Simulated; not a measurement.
# Al2H2 (singlet): correlated methods under varied settings

What do other methods and options give for Al2H2 (singlet) at this geometry, and how long do they take?

Program: an electronic-structure code, Gaussian basis. Level of theory: the settings change from run to run. These are calculated values, not measurements.

15 further runs of the same task are left out: 1 for a known fault of the program, 4 that didn't finish, 10 set aside as unsound or not needed.

### 1 The geometry

The geometry is a PBE0/def2-TZVP stationary point (not a proven minimum).

4 atoms, charge 0, spin multiplicity 1.

Atoms are counted from 1 here; the program's logs count them from 0.

Bond lengths: Al1–Al2 2.635 Å, Al1–H3 1.622 Å, Al2–H4 1.622 Å. Angles: Al2–Al1–H3 120.2°, Al1–Al2–H4 120.2°.

### 2 CISD/STO-3G

Contents of in.yaml:

```yaml
crystal:
  periodic: [false, false, false]
  atoms:
    - {symbol: Al, position_ang: [0.000000, -0.153504, 1.308389]}
    - {symbol: Al, position_ang: [0.000000, 0.153504, -1.308389]}
    - {symbol: H, position_ang: [0.000000, 1.143898, 2.282516]}
    - {symbol: H, position_ang: [0.000000, -1.143898, -2.282516]}
basis:
  gaussian: {orbitals: STO-3G}
correlation: {active_space: {ras: {orbitals: [4, 0, 6], electrons: 8, max_holes: 2, max_particles: 2}, fixed_orbitals: true}}
output: {forces: true}
```

Launch:

```sh
dft run in.yaml --threads 1 --pin off --events-out ev --progress --plain --max-ram 2393MiB
```

Standard output:

```text
Functional definition: HF
  name "HF"
  cite "Fock, Z. Phys. 61, 126 (1930) doi:10.1007/BF01340294"
  parent pbe
  exchange = exact_x
  correlation = 0
209 factors; integrals over basis functions are off by at most 1.5e-4 eV
mean field evaluation 1: about -13033.4036 eV, gradient 1.4e1 eV
mean field evaluation 2: about -13033.4133 eV, gradient 1.4e1 eV
mean field evaluation 4: about -13034.7205 eV, gradient 6.3e-1 eV
mean field evaluation 8: about -13034.7225 eV, gradient 2.0e-6 eV
mean field -13034.72253340 eV, -479.0172178502 hartree, gradient 1.0e-6 eV, S^2 0.000000; 0 other end points of the search recorded, 0 dependent functions left out
reference -13034.72253340 eV, -479.0172178502 hartree; 14, 14 occupied and 6, 6 virtual orbitals, 209 factors
state -13037.07185043 eV, -479.1035536588 hartree
the calculation of the forces begins
Total energy: -13037.07185043 eV, -479.1035536588 hartree
Atom 0 at     0.000000    -0.153504     1.308389 Å, force     0.000000     0.632663    -0.136587 eV/Å
Atom 1 at     0.000000     0.153504    -1.308389 Å, force     0.000000    -0.632663     0.136587 eV/Å
Atom 2 at     0.000000     1.143898     2.282516 Å, force    -0.000000    -0.785379    -0.861847 eV/Å
Atom 3 at     0.000000    -1.143898    -2.282516 Å, force    -0.000000     0.785379     0.861847 eV/Å
Dipole moment:    -0.000000     0.000000     0.000000 e Å
```

Run time: 0.12 s. Hardware: 1 thread of Arm Neoverse V2, shared host.

From the report: 225 determinants.

### 3 MRCISD+Q(relaxed)(2,3)/6-31G*

Contents of in.yaml:

```yaml
crystal:
  periodic: [false, false, false]
  atoms:
    - {symbol: Al, position_ang: [0.000000, -0.153504, 1.308389]}
    - {symbol: Al, position_ang: [0.000000, 0.153504, -1.308389]}
    - {symbol: H, position_ang: [0.000000, 1.143898, 2.282516]}
    - {symbol: H, position_ang: [0.000000, -1.143898, -2.282516]}
basis:
  gaussian: {orbitals: "6-31G*", fitting: {mean_field: def2-universal-jkfit}, point_charges: [{charge: -0.50, position_ang: [4.424, 0.728, -0.309]}]}
correlation: {method: fic_mrcisd_q_relaxed, electrons: valence, active_space: {window: {electrons: 2, orbitals: 3}}}
```

Same command.

Standard output, shortened:

```text
Functional definition: HF
  name "HF"
  cite "Fock, Z. Phys. 61, 126 (1930) doi:10.1007/BF01340294"
  parent pbe
[...]
292 factors; integrals over basis functions are off by at most 1.0e-1 eV
[...]
mean field -13194.55953160 eV, -484.8911191925 hartree, gradient 1.4e-6 eV, S^2 0.000000; 0 other end points of the search recorded, 0 dependent functions left out; unrestricted orbitals would lower it
reference -13194.55953160 eV, -484.8911191925 hartree; 14, 14 occupied and 28, 28 virtual orbitals, 292 factors
state -13195.33784048 eV, -484.9197215164 hartree
contracted CI cycle   1: correlation 0.00000000 eV, 0.0000000000 hartree, residual 1.01e1 eV
contracted CI cycle   2: correlation -2.58819841 eV, -0.0951145371 hartree, residual 2.03e0 eV
contracted CI cycle   3: correlation -2.71576261 eV, -0.0998024350 hartree, residual 7.37e-1 eV
[...]
contracted CI cycle   4: correlation -2.74027111 eV, -0.1007031060 hartree, residual 3.44e-1 eV
contracted CI cycle   5: correlation -2.74422351 eV, -0.1008483538 hartree, residual 1.40e-1 eV
contracted CI cycle   6: correlation -2.74486253 eV, -0.1008718373 hartree, residual 6.41e-2 eV
contracted CI cycle   7: correlation -2.74501126 eV, -0.1008773033 hartree, residual 3.35e-2 eV
contracted CI cycle   8: correlation -2.74505229 eV, -0.1008788110 hartree, residual 1.59e-2 eV
contracted CI cycle   9: correlation -2.74506243 eV, -0.1008791838 hartree, residual 6.92e-3 eV
contracted CI cycle  10: correlation -2.74506401 eV, -0.1008792418 hartree, residual 2.62e-3 eV
contracted CI cycle  11: correlation -2.74506424 eV, -0.1008792500 hartree, residual 1.10e-3 eV
state -13195.33289086 eV, -484.9195396213 hartree; corrected -13198.33449506 eV, -485.0298465409 hartree
state -13195.33784048 eV, -484.9197215164 hartree; corrected -13198.33556176 eV, -485.0298857417 hartree
Total energy: -13198.33556176 eV, -485.0298857417 hartree
```

Run time: 0.96 s. Hardware: 1 thread of Arm Neoverse V2, shared host.

From the report: 9 determinants; active occupations 1.78, 0.21, 0.01.

### 4 CCSD(T)/6-31G

Contents of in.yaml:

```yaml
crystal:
  periodic: [false, false, false]
  atoms:
    - {symbol: Al, position_ang: [0.000000, -0.153504, 1.308389]}
    - {symbol: Al, position_ang: [0.000000, 0.153504, -1.308389]}
    - {symbol: H, position_ang: [0.000000, 1.143898, 2.282516]}
    - {symbol: H, position_ang: [0.000000, -1.143898, -2.282516]}
basis:
  gaussian: {orbitals: 6-31G}
magnetization: {spin_polarized: false}
hamiltonian: {xc: {name: r2SCAN}}
correlation: {method: ccsd_t, electrons: outside_noble_gas}
accuracy: high
```

Same command.

Standard output, shortened:

```text
Functional definition: r2SCAN
  name "r2SCAN"
  cite "Furness, Kaplan, Ning, Perdew & Sun, J. Phys. Chem. Lett. 11, 8208 (2020) doi:10.1021/acs.jpclett.0c02405"
  cite "Furness, Kaplan, Ning, Perdew & Sun, J. Phys. Chem. Lett. 11, 9248 (2020) doi:10.1021/acs.jpclett.0c03077"
  parent r2scan
[...]
650 factors; integrals over basis functions are off by at most 3.6e-9 eV
[...]
mean field -13221.00394682 eV, -485.8629335275 hartree, gradient 2.9e-8 eV, S^2 0.000000; 0 other end points of the search recorded, 0 dependent functions left out; unrestricted orbitals would lower it
10 core orbitals not correlated: weight in the atoms' cores, before any rotation towards them, 1.000 or more for the frozen orbitals, at most 0.000 for the correlated occupied ones
reference -13193.39204080 eV, -484.8482146969 hartree; 4, 4 occupied and 16, 16 virtual orbitals, 650 factors
second order -2.07762488 eV of doubles, -0.16807196 eV of singles
cycle   1  -2.67217877 eV  change   -4.3e-1 eV  update   8.2e-2
[...]
cycle  25  -2.93932728 eV  change   3.4e-10 eV  update  4.0e-10
perturbative correction -0.08102937 eV, -0.0029777744 hartree
Total energy: -13196.41239744 eV, -484.9592107564 hartree
```

Wall time 4.1 s (1 thread of Arm Neoverse V2, shared host).

From the report: correlation -3.0204 eV; T1 0.016; largest double amplitude 0.24. The orbitals are Kohn-Sham ones, so correlation energy and T1 don't compare with those on Hartree-Fock orbitals.

### 5 CCSDT on UHF/STO-3G

Changes to in.yaml since step 4:

```diff
@@ -8,6 +8,5 @@
 basis:
-  gaussian: {orbitals: 6-31G}
-magnetization: {spin_polarized: false}
-hamiltonian: {xc: {name: r2SCAN}}
-correlation: {method: ccsd_t, electrons: outside_noble_gas}
-accuracy: high
+  gaussian: {orbitals: STO-3G}
+magnetization: {spin_polarized: true, initial_magnetization: 0}
+correlation: {method: ccsdt, electrons: all}
+output: {forces: true}
```

Launched as before.

Standard output, shortened:

```text
Functional definition: HF
  name "HF"
  cite "Fock, Z. Phys. 61, 126 (1930) doi:10.1007/BF01340294"
  parent pbe
[...]
325 factors; integrals over basis functions are off by at most 2.6e-8 eV
[...]
mean field -13034.86302436 eV, -479.0223807976 hartree, gradient 1.1e-6 eV, S^2 0.463307; 6 other end points of the search recorded, 0 dependent functions left out
determinant -13034.86302436 eV, -479.0223807976 hartree, with singles and doubles -13037.53102339 eV, -479.1204279538 hartree
determinant -13031.61193277 eV, -478.9029053855 hartree, with singles and doubles -13034.67430154 eV, -479.0154453620 hartree
determinant -13034.72260877 eV, -479.0172206200 hartree, with singles and doubles -13037.58128190 eV, -479.1222749198 hartree
reference -13034.86302436 eV, -479.0223807976 hartree; 14, 14 occupied and 6, 6 virtual orbitals, 325 factors
second order -1.63167434 eV of doubles, -0.00000000 eV of singles
cycle   1  -2.04724830 eV  change   -4.2e-1 eV  update   8.3e-2
[...]
cycle  19  -2.78361803 eV  change   -1.2e-6 eV  update   5.7e-7
[...]
Total energy: -13037.64664239 eV, -479.1246768736 hartree
Atom 0 at     0.000000    -0.153504     1.308389 Å, force    -0.000000     0.594505    -0.335110 eV/Å
Atom 1 at     0.000000     0.153504    -1.308389 Å, force     0.000000    -0.594505     0.335110 eV/Å
Atom 2 at     0.000000     1.143898     2.282516 Å, force     0.000000    -0.719453    -0.800560 eV/Å
Atom 3 at     0.000000    -1.143898    -2.282516 Å, force    -0.000000     0.719453     0.800560 eV/Å
Dipole moment:     0.000000    -0.000000    -0.000000 e Å
```

Wall time 13 s (1 thread of Arm Neoverse V2, shared host); peak memory 0.3 GiB.

From the report: ⟨S²⟩ of the determinant 0.463 (pure singlet: 0.00); correlation -2.7836 eV; T1 0.052; largest double amplitude 0.28.

### 6 All runs side by side

Where basis and cores are those of an earlier FCI/6-31G run (-13196.5086 eV), and the state is the same kind, the miss against it is given.

| level | correlated | functions | energy (eV) | from FCI (meV) | time |
| --- | --- | --- | --- | --- | --- |
| CISD/STO-3G | outside noble gas | 20 | -13037.0719 |  | 0.12 s |
| MRCISD+Q(relaxed)(2,3)/6-31G* (beside a point charge) | valence | 42 | -13198.3356 |  | 0.96 s |
| CCSD(T)/6-31G (on r2SCAN orbitals) | outside noble gas | 30 | -13196.4124 | 96.2 | 4.1 s |
| CCSDT on UHF/STO-3G | all | 20 | -13037.6466 |  | 13 s |

### 7 Summary of results

```
quantity                      value
    runs                          4
quickest        CISD/STO-3G, 0.12 s
 slowest  CCSDT on UHF/STO-3G, 13 s
```

Total energies in different bases, with other cores or another treatment of relativity can't be set against each other. CCSDT on UHF/STO-3G took 104 times as long as CISD/STO-3G; the jobs differ in more than the method. Cores frozen from Kohn-Sham orbitals shift the total energy.
